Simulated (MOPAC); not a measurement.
Input for MOPAC: PM3 on C4H6 (SMILES C=CC=C), a point of a torsion scan.

```
PM3 1SCF PRECISE CHARGE=0 THREADS=1
C4H6

C      1.35561303 1     1.09483810 1     0.71361076 1
C      0.51479597 1     0.08810007 1     0.50222750 1
C     -0.49054333 1     0.01168599 1    -0.54611798 1
C     -0.73683761 1     0.93580368 1    -1.46835819 1
H      1.36359203 1     1.97834883 1     0.09882717 1
H      2.07217735 1     1.07032721 1     1.51657743 1
H      0.55659880 1    -0.77401044 1     1.15650057 1
H     -1.07795663 1    -0.89825594 1    -0.54797971 1
H     -1.50320049 1     0.79859178 1    -2.21178504 1
H     -0.18807907 1     1.86040644 1    -1.51923085 1
```

It printed:

```
*******************************************************************************
 **                                                                           **
 **                              MOPAC v23.2.5                                **
 **                                                                           **
 *******************************************************************************
 ** MOPAC's Digital Object Identifier: https://doi.org/10.5281/zenodo.6511958 **
 **                                                                           **
 ** Please cite the open-source release paper for use of this MOPAC version:  **
 ** J. E. Moussa and J. J. P. Stewart (2026)                                  **
 ** MOPAC: An open-source semiempirical molecular orbital program             **
 ** J. Open Source Softw., 11(119), 8025, https://doi.org/10.21105/joss.08025 **
 *******************************************************************************

                              PM3 CALCULATION RESULTS

 *******************************************************************************
 *  PM3        - The PM3 Hamiltonian to be used
 *
 *
 *
 *                 CHARGE ON SYSTEM = 0
 *
 *
 *
 *  PRECISE    - TIGHTER CRITERIA TO BE USED
 *  1SCF       - DO 1 SCF AND THEN STOP
 *  THREADS=1  - MULTI-THREADING NOT USED
 *  T=         - A TIME OF 172800.0 SECONDS REQUESTED
 *  DUMP=N     - RESTART FILE WRITTEN EVERY 7200.0 SECONDS REQUESTED
 *******************************************************************************
PM3 1SCF PRECISE CHARGE=0 THREADS=1
 C4H6

   ATOM   CHEMICAL          X               Y               Z
  NUMBER   SYMBOL      (ANGSTROMS)     (ANGSTROMS)     (ANGSTROMS)

     1       C          1.35561303  *   1.09483810  *   0.71361076  *
     2       C          0.51479597  *   0.08810007  *   0.50222750  *
     3       C         -0.49054333  *   0.01168599  *  -0.54611798  *
     4       C         -0.73683761  *   0.93580368  *  -1.46835819  *
     5       H          1.36359203  *   1.97834883  *   0.09882717  *
     6       H          2.07217735  *   1.07032721  *   1.51657743  *
     7       H          0.55659880  *  -0.77401044  *   1.15650057  *
     8       H         -1.07795663  *  -0.89825594  *  -0.54797971  *
     9       H         -1.50320049  *   0.79859178  *  -2.21178504  *
    10       H         -0.18807907  *   1.86040644  *  -1.51923085  *



          CARTESIAN COORDINATES

    NO.       ATOM           X           Y           Z

     1         C          1.3556      1.0948      0.7136
     2         C          0.5148      0.0881      0.5022
     3         C         -0.4905      0.0117     -0.5461
     4         C         -0.7368      0.9358     -1.4684
     5         H          1.3636      1.9783      0.0988
     6         H          2.0722      1.0703      1.5166
     7         H          0.5566     -0.7740      1.1565
     8         H         -1.0780     -0.8983     -0.5480
     9         H         -1.5032      0.7986     -2.2118
    10         H         -0.1881      1.8604     -1.5192

  H: (PM3): J. J. P. STEWART, J. COMP. CHEM. 10, 209 (1989).
  C: (PM3): J. J. P. STEWART, J. COMP. CHEM. 10, 209 (1989).

           Empirical Formula: C4 H6  =    10 atoms



      MOLECULAR POINT GROUP   :   C2v


      RHF CALCULATION, NO. OF DOUBLY OCCUPIED LEVELS = 11


 -------------------------------------------------------------------------------
 PM3 1SCF PRECISE CHARGE=0 THREADS=1
 C4H6



     1SCF WAS SPECIFIED, SO BFGS WAS NOT USED
     SCF FIELD WAS ACHIEVED


                              PM3 CALCULATION
                                                       MOPAC v23.2.5 Linux




          FINAL HEAT OF FORMATION =         32.28504 KCAL/MOL =     135.08060 KJ/MOL


          COSMO AREA              =        105.20 SQUARE ANGSTROMS
          COSMO VOLUME            =         89.61 CUBIC ANGSTROMS

          IONIZATION POTENTIAL    =          9.536888 EV
          HOMO LUMO ENERGIES (EV) =         -9.537  0.273
          NO. OF FILLED LEVELS    =         11
          MOLECULAR WEIGHT        =         54.0914         POINT GROUP:  C2v

          MOLECULAR DIMENSIONS (Angstroms)

            Atom       Atom       Distance
            H     9    H     6     5.17280
            H     5    H     8     3.05646
            C     4    C     1     0.00001


          SCF CALCULATIONS        =          1





   ATOM   CHEMICAL          X               Y               Z
  NUMBER   SYMBOL      (ANGSTROMS)     (ANGSTROMS)     (ANGSTROMS)

     1       C          1.35561303  *   1.09483810  *   0.71361076  *
     2       C          0.51479597  *   0.08810007  *   0.50222750  *
     3       C         -0.49054333  *   0.01168599  *  -0.54611798  *
     4       C         -0.73683761  *   0.93580368  *  -1.46835819  *
     5       H          1.36359203  *   1.97834883  *   0.09882717  *
     6       H          2.07217735  *   1.07032721  *   1.51657743  *
     7       H          0.55659880  *  -0.77401044  *   1.15650057  *
     8       H         -1.07795663  *  -0.89825594  *  -0.54797971  *
     9       H         -1.50320049  *   0.79859178  *  -2.21178504  *
    10       H         -0.18807907  *   1.86040644  *  -1.51923085  *

                             CARTESIAN COORDINATES

   1    C        1.355613030     1.094838100     0.713610760
   2    C        0.514795970     0.088100070     0.502227500
   3    C       -0.490543330     0.011685990    -0.546117980
   4    C       -0.736837610     0.935803680    -1.468358190
   5    H        1.363592030     1.978348830     0.098827170
   6    H        2.072177350     1.070327210     1.516577430
   7    H        0.556598800    -0.774010440     1.156500570
   8    H       -1.077956630    -0.898255940    -0.547979710
   9    H       -1.503200490     0.798591780    -2.211785040
  10    H       -0.188079070     1.860406440    -1.519230850


           Empirical Formula: C4 H6  =    10 atoms



      MOLECULAR POINT GROUP   :   C2v


                  EIGENVALUES
 -36.34996 -29.36127 -22.94971 -18.23264 -17.39305 -15.90525 -14.53272 -12.47754
 -12.25183 -11.99884  -9.53689   0.27267   2.14213   3.32321   3.67106   3.82114
   4.06595   4.27615   5.04363   5.27770   5.83508   6.11981


              NET ATOMIC CHARGES AND DIPOLE CONTRIBUTIONS

  ATOM NO.   TYPE          CHARGE      No. of ELECS.   s-Pop       p-Pop
    1          C          -0.146446        4.1464     1.17970     2.96674
    2          C          -0.107070        4.1071     1.17721     2.92986
    3          C          -0.107068        4.1071     1.17721     2.92986
    4          C          -0.146445        4.1464     1.17970     2.96674
    5          H           0.082222        0.9178     0.91778
    6          H           0.080628        0.9194     0.91937
    7          H           0.090663        0.9093     0.90934
    8          H           0.090665        0.9093     0.90934
    9          H           0.080629        0.9194     0.91937
   10          H           0.082221        0.9178     0.91778
 DIPOLE           X         Y         Z       TOTAL
 POINT-CHG.     0.010     0.032    -0.012     0.035
 HYBRID        -0.001    -0.005     0.002     0.005
 SUM            0.008     0.027    -0.010     0.030


          ATOMIC ORBITAL ELECTRON POPULATIONS

     Atom    s        px        py        pz
    1  C   1.17970   0.98195   0.98183   1.00297
    2  C   1.17721   0.96689   0.98679   0.97618
    3  C   1.17721   0.97800   0.98953   0.96233
    4  C   1.17970   1.00139   0.98663   0.97872
    5  H   0.91778
    6  H   0.91937
    7  H   0.90934
    8  H   0.90934
    9  H   0.91937
   10  H   0.91778

 **********************
 *                    *
 * JOB ENDED NORMALLY *
 *                    *
 **********************




 == MOPAC DONE ==
```

The run finished.

Cost: around 0.03 core-seconds (rough).
